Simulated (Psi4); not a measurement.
**C3H3NO (isoxazole): SVWN5/def2-SVP**

Aim: the vertical singlet–triplet gap of C3H3NO (isoxazole) at SVWN5/def2-SVP, from 2 runs. 

Program for the calculation: Psi4 1.11.

**The experiment to reproduce.**

From NIST CCCBDB, for the gas: dipole moment 2.9 D.

The results are compared with them further down.

## Step 1: The system as given

C3H3NO has 8 atoms, charge 0, and is taken as a singlet. SMILES: `c1cnoc1`. The shape is that of a PBE0-D4/def2-TZVP optimisation.

Bond lengths: C1–C2 1.416 Å, C2–N3 1.302 Å, N3–O4 1.373 Å, C1–C5 1.352 Å, O4–C5 1.333 Å, C1–H6 1.076 Å, C2–H7 1.080 Å, C5–H8 1.079 Å. Some angles: C1–C2–N3 112.0°, C2–C1–C5 102.7°, C2–N3–O4 105.7°, N3–O4–C5 109.2°, C1–C5–O4 110.4°, C1–C2–H7 129.0°, N3–C2–H7 119.0°, C2–C1–H6 128.9°, C5–C1–H6 128.4°, C1–C5–H8 133.5°.

## Step 2: Energy and gradient at SVWN5/def2-SVP

The input, job.py:

```python
import psi4

psi4.set_memory(2200000000)
psi4.set_num_threads(1)
psi4.core.set_output_file('output.dat', False)

m = psi4.geometry("""
C     -0.448560     0.323920     0.550530
C      0.930390     0.004240     0.565420
N      1.319760    -0.531700    -0.555820
O      0.201800    -0.582400    -1.350410
C     -0.833500    -0.073710    -0.683040
H     -1.046700     0.771910     1.325180
H      1.652480     0.146850     1.356160
H     -1.775670    -0.059120    -1.208020
symmetry c1
no_reorient
no_com
""")

psi4.set_options({
    'basis': 'def2-SVP',
    'reference': 'rks',
    'puream': True,
    'e_convergence': 1e-09,
    'd_convergence': 1e-08,
    'scf_type': 'pk',
    'dft_radial_points': 99,
    'dft_spherical_points': 590,
})

E, wfn = psi4.gradient("scf", dft_functional={"name": "SVWN5", "x_functionals": {"LDA_X": {}}, "c_functionals": {"LDA_C_VWN": {}}}, return_wfn=True)
psi4.oeprop(wfn, "DIPOLE", "MULLIKEN_CHARGES", "QUADRUPOLE")
print('gradient / Eh bohr^-1')
print(E.np.round(6))
print(f'energy = {wfn.energy():.10f} Eh')
for k, v in sorted(psi4.core.scalar_variables().items()):
    print(f'{k:45s} {v:18.10f}')
```

The run is started by

```bash
python job.py
```

output.dat:

```text
[...]
  Running in c1 symmetry.
[...]
  Nuclear repulsion =  163.234937886491196
[...]
  Multiplicity = 1
[...]
  Nalpha       = 18
  Nbeta        = 18
[...]
    Number of basis functions: 85
[...]
   @RKS iter   1:  -243.49712849592430    2.54012e-01   9.09991e-03 ADIIS/DIIS
[...]
   @RKS iter  13:  -243.83512984336471   -7.10543e-13   1.97228e-09 DIIS
[...]
    Orbital Energies [Eh]
    ---------------------
    Doubly Occupied:
       1A    -18.704074     2A    -13.907451     3A     -9.855150
       4A     -9.823428     5A     -9.804270     6A     -1.063813
       7A     -0.788565     8A     -0.724934     9A     -0.582277
      10A     -0.533390    11A     -0.499374    12A     -0.440376
      13A     -0.412911    14A     -0.380676    15A     -0.352104
      16A     -0.282409    17A     -0.258178    18A     -0.252586
[...]
  @RKS Final Energy:  -243.83512984336471
   => Energetics <=
    Nuclear Repulsion Energy =            163.2349378864911955
    One-Electron Energy =                -655.7965962236864925
    Two-Electron Energy =                 279.4813199206274703
    DFT Exchange-Correlation Energy =     -30.7547914267968956
    Empirical Dispersion Energy =           0.0000000000000000
    VV10 Nonlocal Energy =                  0.0000000000000000
    Total Energy =                       -243.8351298433647116
[...]
  -Total Gradient:
     Atom            X                  Y                   Z
    ------   -----------------  -----------------  -----------------
       1       -0.008936935560     0.001582106723    -0.001339906416
       2        0.010192157899    -0.001245412580     0.002929210183
       3        0.001368514632     0.004695679388     0.012674825506
       4       -0.006071033256    -0.000372629885    -0.004567844975
       5       -0.007617658897     0.003569926461     0.004489086736
       6        0.008003413009    -0.006121458029    -0.010687395665
       7       -0.009711791902    -0.002017128925    -0.010881008242
       8        0.012779747035    -0.000093089887     0.007381778784
[...]
 Multipole Moments:
 ------------------------------------------------------------------------------------
     Multipole            Electronic (a.u.)      Nuclear  (a.u.)        Total (a.u.)
 ------------------------------------------------------------------------------------
 L = 1.  Multiply by 2.5417464519 to convert [e a0] to [Debye]
 Dipole X            :        -15.1272069           14.3105369           -0.8166700
 Dipole Y            :         11.7574695          -11.3284546            0.4290150
 Dipole Z            :         20.6714806          -20.0750142            0.5964664
 Magnitude           :                                                    1.0985336
 L = 2.  Multiply by 1.3450342976 to convert [e a0^2] to [Debye ang]
 Quadrupole XX       :       -128.1297763          107.3703112          -20.7594651
 Quadrupole XY       :         25.0498679          -24.2548427            0.7950252
[...]
  Mulliken Charges: (a.u.)
   Center  Symbol    Alpha    Beta     Spin     Total
       1     C     3.05471  3.05471  0.00000 -0.10942
       2     C     3.00733  3.00733  0.00000 -0.01466
       3     N     3.51427  3.51427  0.00000 -0.02854
       4     O     4.06751  4.06751  0.00000 -0.13501
       5     C     2.94717  2.94717  0.00000  0.10566
       6     H     0.47461  0.47461  0.00000  0.05077
       7     H     0.46957  0.46957  0.00000  0.06085
       8     H     0.46483  0.46483  0.00000  0.07035
   Total alpha = 18.00000, Total beta = 18.00000, Total charge = -0.00000
```

The script printed:

```text
gradient / Eh bohr^-1
[[-8.9370e-03  1.5820e-03 -1.3400e-03]
 [ 1.0192e-02 -1.2450e-03  2.9290e-03]
 [ 1.3690e-03  4.6960e-03  1.2675e-02]
 [-6.0710e-03 -3.7300e-04 -4.5680e-03]
 [-7.6180e-03  3.5700e-03  4.4890e-03]
 [ 8.0030e-03 -6.1210e-03 -1.0687e-02]
 [-9.7120e-03 -2.0170e-03 -1.0881e-02]
 [ 1.2780e-02 -9.3000e-05  7.3820e-03]]
energy = -243.8351298434 Eh
CURRENT ENERGY                                   -243.8351298434
CURRENT REFERENCE ENERGY                         -243.8351298434
DD SOLVATION ENERGY                                 0.0000000000
DFT FUNCTIONAL TOTAL ENERGY                      -243.8351298434
DFT TOTAL ENERGY                                 -243.8351298434
DFT VV10 ENERGY                                     0.0000000000
DFT XC ENERGY                                     -30.7547914268
GRID ELECTRONS ALPHA                               18.0000005194
GRID ELECTRONS BETA                                18.0000005194
GRID ELECTRONS TOTAL                               36.0000010387
NUCLEAR REPULSION ENERGY                          163.2349378865
ONE-ELECTRON ENERGY                              -655.7965962237
PCM POLARIZATION ENERGY                             0.0000000000
PE ENERGY                                           0.0000000000
SCF ITERATION ENERGY                             -243.8351298434
SCF ITERATIONS                                     13.0000000000
SCF TOTAL ENERGY                                 -243.8351298434
TWO-ELECTRON ENERGY                               279.4813199206
XC GRID RADIAL POINTS                              99.0000000000
XC GRID SPHERICAL POINTS                          590.0000000000
XC GRID TOTAL POINTS                           438355.0000000000
```

Wall time 11 s (1 thread of Intel Xeon 6975P-C (Granite Rapids), shared host); peak memory 0.57 GiB.

## Step 3: The triplet, same level

The input, c3h3no.inp:

```
memory 2.2 GB

molecule system {
  0 3
  C
  C 1 1.415599
  N 2 1.302313 1 112.0318
  O 3 1.372508 2 105.67061 1 -0.0
  C 4 1.332664 3 109.19404 2 -0.00106
  H 1 1.076359 5 128.37659 4 179.9989
  H 2 1.080288 3 118.99134 4 179.99823
  H 5 1.078657 4 116.10387 3 179.99825
  symmetry c1
  no_reorient
  no_com
}

set {
  basis def2-SVP
  reference uks
  puream true
  e_convergence 1e-09
  d_convergence 1e-08
  scf_type pk
  dft_radial_points 99
  dft_spherical_points 590
  maxiter 100
}

e, wfn = gradient('scf', dft_functional={"name": "SVWN5", "x_functionals": {"LDA_X": {}}, "c_functionals": {"LDA_C_VWN": {}}}, return_wfn=True)
oeprop(wfn, 'LOWDIN_CHARGES', 'MAYER_INDICES', 'DIPOLE')
print_variables()
```

The run is started by

```bash
psi4 c3h3no.inp c3h3no.out -n 1
```

c3h3no.out, shortened:

```text
[...]
  Running in c1 symmetry.
[...]
  Nuclear repulsion =  163.234955995261288
[...]
  Multiplicity = 3
[...]
  Nalpha       = 19
  Nbeta        = 17
[...]
    Number of basis functions: 85
[...]
   @UKS iter   1:  -243.36147716387461    3.89664e-01   8.34428e-03 ADIIS/DIIS
[...]
   @UKS iter  16:  -243.65614509365824   -1.59730e-11   7.22217e-09 DIIS
[...]
   @S^2 Observed:                2.003515623E+00
[...]
  @UKS Final Energy:  -243.65614509365824
   => Energetics <=
    Nuclear Repulsion Energy =            163.2349559952612879
    One-Electron Energy =                -655.6578304952813596
    Two-Electron Energy =                 279.5729741077745985
    DFT Exchange-Correlation Energy =     -30.8062447014127869
    Empirical Dispersion Energy =           0.0000000000000000
    VV10 Nonlocal Energy =                  0.0000000000000000
    Total Energy =                       -243.6561450936582389
[...]
  -Total Gradient:
     Atom            X                  Y                   Z
    ------   -----------------  -----------------  -----------------
       1       -0.000000775052    -0.083038769468    -0.076863708452
       2       -0.000000308599    -0.079807180224     0.071316280294
       3        0.000001095308     0.048658247571    -0.050635113677
       4       -0.000000905093     0.062521981873    -0.002111424894
       5        0.000002076375     0.070910286056     0.045325577880
       6        0.000000297184    -0.013098452507     0.007925802087
       7       -0.000000797541    -0.012515705675    -0.006774090568
       8       -0.000000678976     0.006368159332     0.011823298246
[...]
 Multipole Moments:
 ------------------------------------------------------------------------------------
     Multipole            Electronic (a.u.)      Nuclear  (a.u.)        Total (a.u.)
 ------------------------------------------------------------------------------------
 L = 1.  Multiply by 2.5417464519 to convert [e a0] to [Debye]
 Dipole X            :          0.0000058           -0.0000054            0.0000004
 Dipole Y            :         -1.6928583            2.4897124            0.7968541
 Dipole Z            :          1.0732207           -1.9946542           -0.9214335
 Magnitude           :                                                    1.2182020
[...]
```

Wall time 18 s (1 thread of Intel Xeon 6975P-C (Granite Rapids), shared host); peak memory 0.57 GiB.

## Step 4: Results

At SVWN5/def2-SVP:

```
                                        quantity          value
                           singlet: total energy  -243.83513 Eh
                          singlet: dipole moment         2.79 D
                            singlet: HOMO energy       -6.87 eV
                            singlet: LUMO energy       -1.52 eV
                          singlet: HOMO–LUMO gap        5.35 eV
               singlet: largest force on an atom     0.759 eV/Å
                           triplet: total energy  -243.65615 Eh
                          triplet: dipole moment         3.10 D
     triplet: HOMO energy (highest over α and β)       -2.03 eV
                                   triplet: ⟨S²⟩          2.004
               triplet: largest force on an atom     5.819 eV/Å
vertical energy of the triplet above the singlet       4.870 eV
```

What this shows: At this shape the triplet lies 4.87 eV (112 kcal/mol) above the singlet. The largest force (singlet) is 0.76 eV/Å: the shape isn't a stationary point for this species at this level. Mulliken charges (singlet) run from -0.14 on O4 to +0.11 on C5; they depend strongly on the basis. At SVWN5/def2-SVP: The measured dipole moment is 2.90 D (NIST CCCBDB); the computed value is 0.11 D (4 %) too low.
